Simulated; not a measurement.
**AlNH (doublet): correlated methods under varied settings at scale of all distances = 1.321**

What do other methods and options give for AlNH (doublet) at this geometry, and how long do they take?

The runs use an electronic-structure code, Gaussian basis; the settings change from run to run.

16 further runs of the same task are left out: 5 for a known fault of the program, 10 that didn't finish, 1 set aside as unsound or not needed.

### Step 1. The geometry

The geometry derives from a PBE0/def2-TZVP stationary point (not a proven minimum). All distances are scaled together.

3 atoms, charge 0, spin multiplicity 2.

Atoms are counted from 1 here; the program's logs count them from 0.

Bond lengths: Al1–N2 2.295 Å.

### Step 2. NEVPT2(1,6)/def2-mTZVP

The input, in.yaml:

```yaml
crystal:
  periodic: [false, false, false]
  atoms:
    - {symbol: Al, position_ang: [0.000000, 0.043165, 0.840850]}
    - {symbol: N, position_ang: [0.000000, -0.140899, -1.446898]}
    - {symbol: H, position_ang: [0.000000, 0.802489, -2.402093]}
basis:
  gaussian: {orbitals: def2-mTZVP}
magnetization: {spin_polarized: false, initial_magnetization: 1}
hamiltonian: {pseudopotentials: {relativity: scalar}}
correlation: {method: sc_nevpt2, electrons: outside_noble_gas, active_space: {window: {electrons: 1, orbitals: 6}}}
```

On the command line:

```sh
$ dft run in.yaml --threads 1 --pin off --events-out ev --progress --plain --max-ram 2393MiB
```

The program printed:

```text
Functional definition: HF
  name "HF"
  cite "Fock, Z. Phys. 61, 126 (1930) doi:10.1007/BF01340294"
  parent pbe
  exchange = exact_x
  correlation = 0
381 factors; integrals over basis functions are off by at most 1.1e-3 eV
mean field evaluation 1: about -8082.0174 eV, gradient 3.7e1 eV
mean field evaluation 2: about -8082.0415 eV, gradient 3.7e1 eV
mean field evaluation 4: about -8087.5726 eV, gradient 3.9e0 eV
mean field evaluation 8: about -8088.2088 eV, gradient 2.2e0 eV
mean field evaluation 16: about -8088.2639 eV, gradient 2.4e-6 eV
mean field evaluation 32: about -8088.6987 eV, gradient 2.8e-4 eV
mean field evaluation 64: about -8088.4441 eV, gradient 2.7e0 eV
mean field evaluation 96: about -8083.8762 eV, gradient 7.3e0 eV
mean field evaluation 128: about -8088.2637 eV, gradient 9.1e-2 eV
mean field -8088.69868117 eV, -297.2541938160 hartree, gradient 1.9e-6 eV, S^2 0.750000; 8 other end points of the search recorded, 0 dependent functions left out
reference -8088.69868117 eV, -297.2541938160 hartree; 11, 10 occupied and 33, 34 virtual orbitals, 381 factors
state -8088.69868117 eV, -297.2541938160 hartree
state -8088.69868117 eV, -297.2541938160 hartree; corrected -8094.00864155 eV, -297.4493312608 hartree
WARN: 5 active orbitals are nearly empty or full. The corrections depend on them more than the energy does, and are more stable in an active space without them
Total energy: -8094.00864155 eV, -297.4493312608 hartree
Relativity: scalar
```

Wall time 2.6 s (1 thread of Arm Neoverse V1, shared host).

From the report: 2 determinants; active occupations 1.00, 0.00, 0.00, 0.00, 0.00, 0.00. The report marks this result as in doubt.

### Step 3. CCSD(T) on UHF/STO-3G

The input, in.yaml:

```yaml
crystal:
  periodic: [false, false, false]
  atoms:
    - {symbol: Al, position_ang: [0.000000, 0.043165, 0.840850]}
    - {symbol: N, position_ang: [0.000000, -0.140899, -1.446898]}
    - {symbol: H, position_ang: [0.000000, 0.802489, -2.402093]}
basis:
  gaussian: {orbitals: STO-3G}
magnetization: {spin_polarized: true, initial_magnetization: 1}
correlation: {method: ccsd_t, electrons: outside_noble_gas}
```

The command is unchanged.

The program printed, shortened:

```text
Functional definition: HF
  name "HF"
  cite "Fock, Z. Phys. 61, 126 (1930) doi:10.1007/BF01340294"
  parent pbe
[...]
168 factors; integrals over basis functions are off by at most 7.9e-5 eV
[...]
mean field -7977.19042234 eV, -293.1563408872 hartree, gradient 3.6e-6 eV, S^2 0.879290; 13 other end points of the search recorded, 0 dependent functions left out
determinant -7977.19042234 eV, -293.1563408872 hartree, with singles and doubles -7979.77660872 eV, -293.2513814837 hartree
determinant -7976.30171120 eV, -293.1236813551 hartree, with singles and doubles -7978.77769071 eV, -293.2146719237 hartree
determinant -7975.11592366 eV, -293.0801044667 hartree, with singles and doubles -7976.89836066 eV, -293.1456078183 hartree
determinant -7974.00335776 eV, -293.0392184241 hartree, with singles and doubles -7976.54822335 eV, -293.1327405094 hartree
determinant -7973.78017919 eV, -293.0310167629 hartree, with singles and doubles -7976.00350336 eV, -293.1127224191 hartree
determinant -7973.72530047 eV, -293.0290000070 hartree, with singles and doubles -7976.14968972 eV, -293.1180946686 hartree
6 core orbitals not correlated: weight in the atoms' cores, before any rotation towards them, 1.000 or more for the frozen orbitals, at most 0.000 for the correlated occupied ones
reference -7977.19042234 eV, -293.1563408872 hartree; 5, 4 occupied and 4, 5 virtual orbitals, 168 factors
second order -1.58185625 eV of doubles, -0.00000000 eV of singles
cycle   1  -2.58770725 eV  change   -1.5e-3 eV  update   4.2e-3
[...]
cycle  11  -2.59874575 eV  change   -9.7e-7 eV  update   7.3e-6
perturbative correction -0.04756834 eV, -0.0017481043 hartree
Total energy: -7979.83673644 eV, -293.2535911365 hartree
```

Run time: 0.75 s. Hardware: 1 thread of Arm Neoverse V1, shared host.

From the report: ⟨S²⟩ of the determinant 0.879 (pure doublet: 0.75); correlation -2.6463 eV; T1 0.038; largest double amplitude 0.12.

### Step 4. CCSD(T)/def2-SVPD

Edit in.yaml of step 3 so:

```diff
@@ -7,4 +7,5 @@
 basis:
-  gaussian: {orbitals: STO-3G}
+  gaussian: {orbitals: def2-SVPD}
 magnetization: {spin_polarized: true, initial_magnetization: 1}
+hamiltonian: {xc: {name: r2SCAN}}
 correlation: {method: ccsd_t, electrons: outside_noble_gas}
```

The command is unchanged.

The program printed, shortened:

```text
Functional definition: r2SCAN
  name "r2SCAN"
  cite "Furness, Kaplan, Ning, Perdew & Sun, J. Phys. Chem. Lett. 11, 8208 (2020) doi:10.1021/acs.jpclett.0c02405"
  cite "Furness, Kaplan, Ning, Perdew & Sun, J. Phys. Chem. Lett. 11, 9248 (2020) doi:10.1021/acs.jpclett.0c03077"
  parent r2scan
[...]
487 factors; integrals over basis functions are off by at most 9.6e-4 eV
[...]
mean field -8094.18561558 eV, -297.4558349365 hartree, gradient 1.7e-6 eV, S^2 0.770533; 7 other end points of the search recorded, 0 dependent functions left out
6 core orbitals not correlated: weight in the atoms' cores, before any rotation towards them, 1.000 or more for the frozen orbitals, at most 0.000 for the correlated occupied ones
reference -8073.22056113 eV, -296.6853833960 hartree; 5, 4 occupied and 41, 42 virtual orbitals, 487 factors
second order -5.95822726 eV of doubles, -0.24162076 eV of singles
cycle   1  -6.19388786 eV  change    5.0e-4 eV  update   1.1e-1
[...]
cycle  15  -6.62268597 eV  change   -9.7e-7 eV  update   6.4e-6
perturbative correction -0.29640258 eV, -0.0108925941 hartree
Total energy: -8080.13964968 eV, -296.9396552105 hartree
```

It took 13 s on 1 thread of Arm Neoverse V1, shared host.

From the report: ⟨S²⟩ of the determinant 0.771 (pure doublet: 0.75); correlation -6.9191 eV; T1 0.020; largest double amplitude 0.07. The orbitals are Kohn-Sham ones, so correlation energy and T1 don't compare with those on Hartree-Fock orbitals.

### Step 5. The runs in one table

 † marks a result that the program doubts.

```
                                    level         correlated  functions  energy (eV)    time
NEVPT2(1,6)/def2-mTZVP (relativity set) †  outside noble gas         44   -8094.0086   2.6 s
                    CCSD(T) on UHF/STO-3G  outside noble gas         15   -7979.8367  0.75 s
   CCSD(T)/def2-SVPD (on r2SCAN orbitals)  outside noble gas         52   -8080.1396    13 s
```

### Step 6. Summary of results

```
quantity                                         value
    runs                                             3
quickest                 CCSD(T) on UHF/STO-3G, 0.75 s
 slowest  CCSD(T)/def2-SVPD (on r2SCAN orbitals), 13 s
```

What this shows: Total energies in different bases, with other cores or another treatment of relativity can't be set against each other. CCSD(T)/def2-SVPD (on r2SCAN orbitals) took 17 times as long as CCSD(T) on UHF/STO-3G; the jobs differ in more than the method.
